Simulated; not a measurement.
# Al₂H (quartet): one geometry, many settings at distance Al1–Al2 = 7.967 Å

What do other methods and options give for Al₂H (quartet) at this geometry, and how long do they take?

Method: the settings change from run to run; program: unnamed code, Gaussian basis.

20 further runs of the same task are left out: 18 that didn't finish, 2 set aside as unsound or not needed.

## (1) The geometry

The geometry derives from a PBE0/def2-TZVP stationary point (not a proven minimum). One bond is set to the value named and the two fragments are kept rigid.

3 atoms, charge 0, spin multiplicity 4.

Atoms are counted from 1 here; the program's logs count them from 0.

Bond lengths: Al1–H3 1.583 Å.

Geometry (Å):

```
Al    0.0000    0.0000   -2.1279
Al    0.0000    0.0000    5.8391
H     0.0000    0.0000   -3.7112
```

## (2) MRCISD+Q(3,6)/6-31G

in.yaml reads:

```yaml
crystal:
  periodic: [false, false, false]
  atoms:
    - {symbol: Al, position_ang: [0.000000, 0.000000, -2.127918]}
    - {symbol: Al, position_ang: [0.000000, 0.000000, 5.839082]}
    - {symbol: H, position_ang: [0.000000, 0.000000, -3.711165]}
basis:
  gaussian: {orbitals: 6-31G}
magnetization: {spin_polarized: false, initial_magnetization: 3}
hamiltonian: {pseudopotentials: {relativity: none}}
correlation: {method: fic_mrcisd_q, electrons: outside_noble_gas, active_space: {window: {electrons: 3, orbitals: 6}, states: [{multiplicity: 4, weights: [1, 1]}], root: 1}}
```

On the command line:

```console
> dft run in.yaml --threads 1 --pin off --events-out ev --progress --plain --max-ram 2393MiB
```

The log of the run:

```text
Functional definition: HF
  name "HF"
  cite "Fock, Z. Phys. 61, 126 (1930) doi:10.1007/BF01340294"
  parent pbe
  exchange = exact_x
  correlation = 0
525 factors; integrals over basis functions are off by at most 6.0e-8 eV
mean field evaluation 1: about -13172.5145 eV, gradient 6.4e0 eV
mean field evaluation 2: about -13172.5185 eV, gradient 6.4e0 eV
mean field evaluation 4: about -13171.2655 eV, gradient 8.9e0 eV
mean field evaluation 8: about -13174.4187 eV, gradient 1.5e0 eV
mean field evaluation 16: about -13176.7925 eV, gradient 3.6e-5 eV
mean field evaluation 32: about -13176.7961 eV, gradient 1.1e-3 eV
mean field evaluation 64: about -13176.1135 eV, gradient 5.1e0 eV
mean field evaluation 96: about -13176.7925 eV, gradient 3.4e-3 eV
mean field evaluation 128: about -13176.7963 eV, gradient 1.4e-2 eV
mean field evaluation 160: about -13176.7925 eV, gradient 1.1e-6 eV
mean field evaluation 192: about -13176.8003 eV, gradient 1.2e-1 eV
mean field evaluation 224: about -13172.9320 eV, gradient 5.5e0 eV
mean field -13176.79609450 eV, -484.2383249196 hartree, gradient 1.3e-6 eV, S^2 3.750000; 16 other end points of the search recorded, 0 dependent functions left out
reference -13176.79609450 eV, -484.2383249196 hartree; 15, 12 occupied and 13, 16 virtual orbitals, 525 factors
state -13176.81974791 eV, -484.2391941665 hartree
state -13176.81614599 eV, -484.2390617985 hartree
contracted CI cycle   1: correlation 0.00000000 eV, 0.0000000000 hartree, residual 6.14e0 eV
contracted CI cycle   2: correlation -1.40437555 eV, -0.0516098495 hartree, residual 1.30e0 eV
contracted CI cycle   3: correlation -1.47580833 eV, -0.0542349559 hartree, residual 3.03e-1 eV
contracted CI cycle   4: correlation -1.48079539 eV, -0.0544182267 hartree, residual 9.71e-2 eV
contracted CI cycle   5: correlation -1.48127382 eV, -0.0544358090 hartree, residual 3.04e-2 eV
contracted CI cycle   6: correlation -1.48131517 eV, -0.0544373283 hartree, residual 9.03e-3 eV
contracted CI cycle   7: correlation -1.48131883 eV, -0.0544374630 hartree, residual 3.28e-3 eV
contracted CI cycle   8: correlation -1.48131931 eV, -0.0544374807 hartree, residual 8.91e-4 eV
contracted CI cycle   9: correlation -1.48131934 eV, -0.0544374817 hartree, residual 2.75e-4 eV
state -13176.81974791 eV, -484.2391941665 hartree; corrected -13178.41840621 eV, -484.2979437755 hartree
contracted CI cycle   1: correlation 0.00000000 eV, 0.0000000000 hartree, residual 6.13e0 eV
contracted CI cycle   2: correlation -1.40499766 eV, -0.0516327118 hartree, residual 1.30e0 eV
contracted CI cycle   3: correlation -1.47648928 eV, -0.0542599804 hartree, residual 3.03e-1 eV
contracted CI cycle   4: correlation -1.48147100 eV, -0.0544430550 hartree, residual 9.74e-2 eV
contracted CI cycle   5: correlation -1.48195053 eV, -0.0544606773 hartree, residual 3.08e-2 eV
contracted CI cycle   6: correlation -1.48199290 eV, -0.0544622345 hartree, residual 9.62e-3 eV
contracted CI cycle   7: correlation -1.48199711 eV, -0.0544623892 hartree, residual 3.63e-3 eV
contracted CI cycle   8: correlation -1.48199780 eV, -0.0544624146 hartree, residual 1.28e-3 eV
contracted CI cycle   9: correlation -1.48199786 eV, -0.0544624169 hartree, residual 3.80e-4 eV
state -13176.81614599 eV, -484.2390617985 hartree; corrected -13178.41572451 eV, -484.2978452248 hartree
state -13176.81963383 eV, -484.2391899740 hartree
state -13176.79570671 eV, -484.2383106685 hartree
contracted CI cycle   1: correlation 0.00000000 eV, 0.0000000000 hartree, residual 6.13e0 eV
contracted CI cycle   2: correlation -1.42673345 eV, -0.0524314872 hartree, residual 1.17e0 eV
contracted CI cycle   3: correlation -1.47838817 eV, -0.0543297630 hartree, residual 2.05e-1 eV
contracted CI cycle   4: correlation -1.48091687 eV, -0.0544226911 hartree, residual 7.59e-2 eV
contracted CI cycle   5: correlation -1.48124362 eV, -0.0544346990 hartree, residual 2.52e-2 eV
contracted CI cycle   6: correlation -1.48126859 eV, -0.0544356167 hartree, residual 5.65e-3 eV
contracted CI cycle   7: correlation -1.48126965 eV, -0.0544356555 hartree, residual 1.13e-3 eV
contracted CI cycle   8: correlation -1.48126970 eV, -0.0544356574 hartree, residual 3.13e-4 eV
state -13176.81963383 eV, -484.2391899740 hartree; corrected -13178.41827960 eV, -484.2979391224 hartree
contracted CI cycle   1: correlation 0.00000000 eV, 0.0000000000 hartree, residual 6.18e0 eV
contracted CI cycle   2: correlation -1.44788348 eV, -0.0532087364 hartree, residual 1.15e0 eV
contracted CI cycle   3: correlation -1.49795426 eV, -0.0550488035 hartree, residual 2.09e-1 eV
contracted CI cycle   4: correlation -1.50073838 eV, -0.0551511182 hartree, residual 7.74e-2 eV
contracted CI cycle   5: correlation -1.50107542 eV, -0.0551635041 hartree, residual 2.38e-2 eV
contracted CI cycle   6: correlation -1.50109779 eV, -0.0551643264 hartree, residual 5.12e-3 eV
contracted CI cycle   7: correlation -1.50109870 eV, -0.0551643599 hartree, residual 1.27e-3 eV
contracted CI cycle   8: correlation -1.50109877 eV, -0.0551643622 hartree, residual 3.68e-4 eV
state -13176.79570671 eV, -484.2383106685 hartree; corrected -13178.41661441 eV, -484.2978779281 hartree
state -13176.81963383 eV, -484.2391899740 hartree; corrected -13178.41827960 eV, -484.2979391224 hartree
state -13176.79570671 eV, -484.2383106685 hartree; corrected -13178.41661441 eV, -484.2978779281 hartree
WARN: the results are in doubt because another end's mean lies 0.010 eV lower, and its corrected mean 0.000 eV higher
Total energy: -13178.41661441 eV, -484.2978779281 hartree
In doubt: another end's mean lies 0.010 eV lower, and its corrected mean 0.000 eV higher
```

It took 6 s on 1 thread of AMD EPYC 7B13, shared host.

From the report: 10 determinants; active occupations (of the averaged states) 1.00, 1.00, 0.50, 0.50, 0.00, 0.00. The program marks this result as in doubt; its last lines say why.

## (3) CASCI(7,6)/6-31G

in.yaml reads:

```yaml
crystal:
  periodic: [false, false, false]
  atoms:
    - {symbol: Al, position_ang: [0.000000, 0.000000, -2.127918]}
    - {symbol: Al, position_ang: [0.000000, 0.000000, 5.839082]}
    - {symbol: H, position_ang: [0.000000, 0.000000, -3.711165]}
basis:
  gaussian: {orbitals: 6-31G}
magnetization: {spin_polarized: false, initial_magnetization: 3}
correlation: {active_space: {window: {electrons: 7, orbitals: 6}, fixed_orbitals: true}}
scf: {lower_state_search: off}
```

The command is unchanged.

The log of the run:

```text
Functional definition: HF
  name "HF"
  cite "Fock, Z. Phys. 61, 126 (1930) doi:10.1007/BF01340294"
  parent pbe
  exchange = exact_x
  correlation = 0
these checks for a lower state are left out or cut short: stability, starts, cluster_reference, orbital_swaps, neighbouring_geometries, increment
308 factors; integrals over basis functions are off by at most 1.5e-4 eV
mean field evaluation 1: about -13172.5148 eV, gradient 6.4e0 eV
mean field evaluation 2: about -13172.5185 eV, gradient 6.4e0 eV
mean field evaluation 4: about -13171.2656 eV, gradient 8.9e0 eV
mean field evaluation 8: about -13174.4185 eV, gradient 1.5e0 eV
mean field evaluation 16: about -13176.7924 eV, gradient 3.4e-5 eV
mean field -13176.79239715 eV, -484.2381890446 hartree, gradient 1.2e-6 eV, S^2 3.750000; 0 other end points of the search recorded, 0 dependent functions left out
reference -13176.79239715 eV, -484.2381890446 hartree; 15, 12 occupied and 13, 16 virtual orbitals, 308 factors
state -13176.93824230 eV, -484.2435487549 hartree
Total energy: -13176.93824230 eV, -484.2435487549 hartree
Checks for a lower state left out: stability, starts, cluster_reference, orbital_swaps, neighbouring_geometries, increment
```

It took 0.15 s on 1 thread of AMD EPYC 7B13, shared host.

From the report: 32 determinants; active occupations 2.00, 1.98, 1.00, 1.00, 1.00, 0.02.

## (4) MRCISD+Q(relaxed)(5,8)/6-31G

Changes to in.yaml since step 3:

```diff
@@ -9,3 +9,3 @@
 magnetization: {spin_polarized: false, initial_magnetization: 3}
-correlation: {active_space: {window: {electrons: 7, orbitals: 6}, fixed_orbitals: true}}
-scf: {lower_state_search: off}
+correlation: {method: fic_mrcisd_q_relaxed, electrons: outside_noble_gas, active_space: {window: {electrons: 5, orbitals: 8}}}
+accuracy: high
```

Same command.

The log of the run:

```text
Functional definition: HF
  name "HF"
  cite "Fock, Z. Phys. 61, 126 (1930) doi:10.1007/BF01340294"
  parent pbe
  exchange = exact_x
  correlation = 0
539 factors; integrals over basis functions are off by at most 2.7e-9 eV
mean field evaluation 1: about -13172.5142 eV, gradient 6.4e0 eV
mean field evaluation 2: about -13172.5185 eV, gradient 6.4e0 eV
mean field evaluation 4: about -13171.2654 eV, gradient 8.9e0 eV
mean field evaluation 8: about -13174.4187 eV, gradient 1.5e0 eV
mean field evaluation 16: about -13176.7925 eV, gradient 3.7e-5 eV
mean field evaluation 32: about -13176.7961 eV, gradient 5.8e-3 eV
mean field evaluation 64: about -13176.8047 eV, gradient 2.9e-1 eV
mean field evaluation 96: about -13176.7947 eV, gradient 2.9e-2 eV
mean field evaluation 128: about -13176.7960 eV, gradient 6.0e-3 eV
mean field evaluation 160: about -13176.7961 eV, gradient 2.6e-3 eV
mean field evaluation 192: about -13176.7910 eV, gradient 2.1e-5 eV
mean field evaluation 224: about -13175.5517 eV, gradient 7.6e-3 eV
mean field evaluation 256: about -13176.7738 eV, gradient 6.1e-1 eV
mean field -13176.79609451 eV, -484.2383249202 hartree, gradient 3.5e-9 eV, S^2 3.750000; 16 other end points of the search recorded, 0 dependent functions left out
reference -13176.79609451 eV, -484.2383249202 hartree; 15, 12 occupied and 13, 16 virtual orbitals, 539 factors
state -13177.59165506 eV, -484.2675612311 hartree
contracted CI cycle   1: correlation 0.00000000 eV, 0.0000000000 hartree, residual 4.96e0 eV
contracted CI cycle   2: correlation -0.71788513 eV, -0.0263817919 hartree, residual 9.89e-1 eV
contracted CI cycle   3: correlation -0.76312519 eV, -0.0280443336 hartree, residual 3.38e-1 eV
contracted CI cycle   4: correlation -0.76918771 eV, -0.0282671271 hartree, residual 1.58e-1 eV
contracted CI cycle   5: correlation -0.77032402 eV, -0.0283088857 hartree, residual 8.08e-2 eV
contracted CI cycle   6: correlation -0.77064327 eV, -0.0283206177 hartree, residual 3.10e-2 eV
contracted CI cycle   7: correlation -0.77068414 eV, -0.0283221199 hartree, residual 1.07e-2 eV
contracted CI cycle   8: correlation -0.77068910 eV, -0.0283223021 hartree, residual 2.96e-3 eV
contracted CI cycle   9: correlation -0.77068944 eV, -0.0283223145 hartree, residual 7.61e-4 eV
contracted CI cycle  10: correlation -0.77068946 eV, -0.0283223154 hartree, residual 2.37e-4 eV
contracted CI cycle  11: correlation -0.77068947 eV, -0.0283223155 hartree, residual 6.16e-5 eV
contracted CI cycle  12: correlation -0.77068947 eV, -0.0283223155 hartree, residual 2.17e-5 eV
contracted CI cycle  13: correlation -0.77068947 eV, -0.0283223155 hartree, residual 7.14e-6 eV
state -13177.59165506 eV, -484.2675612311 hartree; corrected -13178.39172987 eV, -484.2969634381 hartree
Total energy: -13178.39172987 eV, -484.2969634381 hartree
```

Wall time 9 s (1 thread of AMD EPYC 7B13, shared host).

From the report: 150 determinants; active occupations 1.91, 1.00, 1.00, 1.00, 0.04, 0.04, 0.01, 0.01.

## (5) MP2 on ROHF/6-31++G**

in.yaml reads:

```yaml
crystal:
  periodic: [false, false, false]
  atoms:
    - {symbol: Al, position_ang: [0.000000, 0.000000, -2.127918]}
    - {symbol: Al, position_ang: [0.000000, 0.000000, 5.839082]}
    - {symbol: H, position_ang: [0.000000, 0.000000, -3.711165]}
basis:
  gaussian: {orbitals: "6-31++G**"}
magnetization: {spin_polarized: false, initial_magnetization: 3}
correlation: {method: mp2, electrons: valence}
output: {forces: true}
```

Launched as before.

The log of the run:

```text
Functional definition: HF
  name "HF"
  cite "Fock, Z. Phys. 61, 126 (1930) doi:10.1007/BF01340294"
  parent pbe
  exchange = exact_x
  correlation = 0
419 factors; integrals over basis functions are off by at most 1.7e-3 eV
mean field evaluation 1: about -13172.8908 eV, gradient 6.6e0 eV
mean field evaluation 2: about -13172.8978 eV, gradient 6.6e0 eV
mean field evaluation 4: about -13171.8014 eV, gradient 9.0e0 eV
mean field evaluation 8: about -13174.8110 eV, gradient 1.5e0 eV
mean field evaluation 16: about -13177.1151 eV, gradient 3.2e-5 eV
mean field evaluation 32: about -13177.1168 eV, gradient 2.0e-2 eV
mean field evaluation 64: about -13177.1101 eV, gradient 1.2e0 eV
mean field evaluation 96: about -13177.1140 eV, gradient 2.2e-2 eV
mean field evaluation 128: about -13177.1174 eV, gradient 3.1e-2 eV
mean field evaluation 160: about -13177.1023 eV, gradient 1.2e0 eV
mean field evaluation 192: about -13175.9470 eV, gradient 5.7e0 eV
mean field evaluation 224: about -13173.7977 eV, gradient 5.2e0 eV
mean field evaluation 256: about -13172.8908 eV, gradient 6.6e0 eV
mean field -13177.11948809 eV, -484.2502094150 hartree, gradient 2.8e-6 eV, S^2 3.750000; 16 other end points of the search recorded, 0 dependent functions left out
mean field evaluation 288: about -13174.8630 eV, gradient 1.5e0 eV
mean field evaluation 320: about -13177.2120 eV, gradient 5.7e-2 eV
mean field evaluation 352: about -13177.2119 eV, gradient 1.1e-1 eV
mean field evaluation 384: about -13177.2053 eV, gradient 2.1e-4 eV
mean field evaluation 416: about -13177.2068 eV, gradient 2.0e-4 eV
mean field evaluation 448: about -13175.9858 eV, gradient 8.0e-1 eV
mean field evaluation 480: about -13177.2053 eV, gradient 2.8e-4 eV
10 core orbitals not correlated: weight in the atoms' cores, before any rotation towards them, 1.000 or more for the frozen orbitals, at most 0.000 for the correlated occupied ones
reference -13177.11948809 eV, -484.2502094150 hartree; 5, 2 occupied and 37, 40 virtual orbitals, 419 factors
second order -1.71020899 eV of doubles, -0.05277802 eV of singles
the calculation of the forces begins
Total energy: -13178.88247510 eV, -484.3149979924 hartree
Atom 0 at     0.000000     0.000000    -2.127918 Å, force     0.000000     0.000000    -0.025033 eV/Å
Atom 1 at     0.000000     0.000000     5.839082 Å, force     0.000000     0.000000    -0.003602 eV/Å
Atom 2 at     0.000000     0.000000    -3.711165 Å, force    -0.000000    -0.000000     0.028635 eV/Å
Dipole moment:    -0.000000     0.000000     0.198000 e Å
```

Run time: 3.4 s. Hardware: 1 thread of AMD EPYC 7B13, shared host.

## (6) MP2 on ROHF/6-31G

Changes to in.yaml since step 5:

```diff
@@ -7,5 +7,5 @@
 basis:
-  gaussian: {orbitals: "6-31++G**"}
+  gaussian: {orbitals: 6-31G, point_charges: [{charge: -0.50, position_ang: [3.362, 0.442, -0.757]}]}
 magnetization: {spin_polarized: false, initial_magnetization: 3}
 correlation: {method: mp2, electrons: valence}
-output: {forces: true}
+accuracy: high
```

Same command.

The log of the run:

```text
Functional definition: HF
  name "HF"
  cite "Fock, Z. Phys. 61, 126 (1930) doi:10.1007/BF01340294"
  parent pbe
  exchange = exact_x
  correlation = 0
539 factors; integrals over basis functions are off by at most 3.0e-9 eV
mean field evaluation 1: about -13172.4250 eV, gradient 7.9e0 eV
mean field evaluation 2: about -13172.4255 eV, gradient 7.9e0 eV
mean field evaluation 4: about -13172.8045 eV, gradient 6.3e0 eV
mean field evaluation 8: about -13173.6531 eV, gradient 5.4e0 eV
mean field evaluation 16: about -13177.0297 eV, gradient 2.6e-3 eV
mean field evaluation 32: about -13177.0327 eV, gradient 3.0e-2 eV
mean field evaluation 64: about -13177.0292 eV, gradient 1.6e-1 eV
mean field evaluation 96: about -13177.0283 eV, gradient 6.7e-2 eV
mean field evaluation 128: about -13177.0244 eV, gradient 2.7e-1 eV
mean field evaluation 160: about -13175.6276 eV, gradient 5.3e-1 eV
mean field evaluation 192: about -13177.0070 eV, gradient 8.1e-2 eV
mean field evaluation 224: about -13176.7660 eV, gradient 1.6e-1 eV
mean field -13177.02965478 eV, -484.2469081018 hartree, gradient 1.3e-10 eV, S^2 3.750000; 15 other end points of the search recorded, 0 dependent functions left out
mean field evaluation 256: about -13177.0438 eV, gradient 3.5e-3 eV
mean field evaluation 288: about -13177.0238 eV, gradient 4.4e-1 eV
mean field evaluation 320: about -13177.0133 eV, gradient 6.7e-2 eV
mean field evaluation 352: about -13177.0430 eV, gradient 7.3e-2 eV
mean field evaluation 384: about -13176.7355 eV, gradient 9.5e-1 eV
mean field evaluation 416: about -13175.6822 eV, gradient 5.5e-2 eV
10 core orbitals not correlated: weight in the atoms' cores, before any rotation towards them, 1.000 or more for the frozen orbitals, at most 0.000 for the correlated occupied ones
reference -13177.02965478 eV, -484.2469081018 hartree; 5, 2 occupied and 13, 16 virtual orbitals, 539 factors
second order -0.93100259 eV of doubles, -0.00602458 eV of singles
Total energy: -13177.96668195 eV, -484.2813432150 hartree
```

Wall time 2.4 s (1 thread of AMD EPYC 7B13, shared host).

(Continued in part 2 of 2.)
